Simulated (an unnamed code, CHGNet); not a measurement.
**Lattice parameter a of 2H MoTe2: levels of theory against measurement**

Reference value: 3.518 Å (measured, 300 K, not corrected to a static lattice; as tabulated in arXiv:1605.07067).

```tsv
level (code)	value (Å)
CHGNet 0.3.0 (CHGNet)	3.552
LDA (unnamed code)	3.473
PBE (unnamed code)	[?]
PBE-D3(BJ) (unnamed code)	[?]
PBE-D4 (unnamed code)	3.501
r²SCAN (unnamed code)	3.563
r²SCAN-D4 (unnamed code)	[?]
r²SCAN+rVV10 (unnamed code)	3.542
HSE06 (unnamed code)	3.513
```

Task: What belongs in the gaps?

Result: 
- PBE (unnamed code), value (Å): 3.557
- PBE-D3(BJ) (unnamed code), value (Å): 3.497
- r²SCAN-D4 (unnamed code), value (Å): 3.546

Differences against the reference: CHGNet 0.3.0 +0.97 %, LDA -1.28 %, PBE +1.11 %, PBE-D3(BJ) -0.60 %, PBE-D4 -0.48 %, r²SCAN +1.28 %, r²SCAN-D4 +0.80 %, r²SCAN+rVV10 +0.68 %, HSE06 -0.14 %.

The reference is not for a static lattice or low temperature, so close values are not ranked against it. Off by more than 1.25 % (a bound picked here): LDA (-1.28 %), r²SCAN (+1.28 %).

The reference has no zero-point or thermal correction, while the calculations are for a static lattice, so the differences are not the levels' errors alone. A static lattice is as a rule a little smaller than the measured one.  LDA, PBE, r²SCAN, HSE06: the cell comes from a level without a dispersion term, which matters for the spacing of layers, chains or molecules. Among the runs with a D3(BJ) or D4 term, there was a warning that an interatomic distance lies near a switch of the dispersion term, which can move the cell. Cutoffs and k meshes differ between the levels. The unnamed code's density-functional and Hartree–Fock values are scalar-relativistic unless marked +SOC, with PAW data made under PBE.

Machine-learned potentials (CHGNet 0.3.0) are trained on DFT data, which may include these solids.

Differences are worked out from the printed values.
